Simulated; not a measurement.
System: rock-salt CaTe. Method: rVV10 (plane waves, PAW).

Run with plane-wave cutoff 520 eV, 10×10×10 k mesh, Fermi–Dirac smearing 0.01 eV, scalar-relativistic PAW data made under PBE.

Energies at three volumes about the minimum:

```csv
V (Å³/atom),E − E_lowest (meV/atom)
31.977,1.66
32.629,0.00
33.282,1.53
```

**Question.** Fit a parabola by hand: where is the minimum, what lattice constant follows, and what is the bulk modulus?

**Answer.** Slopes: (0.00 − 1.66)/(32.629 − 31.977) = -2.546 and (1.53 − 0.00)/(33.282 − 32.629) = 2.343 meV/Å³. Curvature E″ = 2 × (2.343 − (-2.546))/(33.282 − 31.977) = 7.493 meV/Å⁶. From the middle of the first interval, the slope vanishes at V0 = 32.3030 − (-2.546)/7.493 = 32.643 Å³/atom. B = V0 E″ = 32.643 × 7.493 meV/Å³ × 0.1602 GPa per meV/Å³ = 39.2 GPa. With 8 atoms in the cube, a = (8 × 32.643)^(1/3) = 6.392 Å. The full Birch–Murnaghan fit to all volumes gives V0 = 32.632 Å³/atom and B0 = 39.1 GPa.

Measured, for comparison: bulk modulus 41.8 GPa (temperature not stated, no zero-point or thermal correction; as tabulated in Roshan et al. (2021), arXiv:2110.13857); lattice constant a 6.348 Å (room temperature, no zero-point or thermal correction; as tabulated in Lucero et al. (2012), arXiv:1111.4515). Computed (rounded) less measured: bulk modulus -6 %.
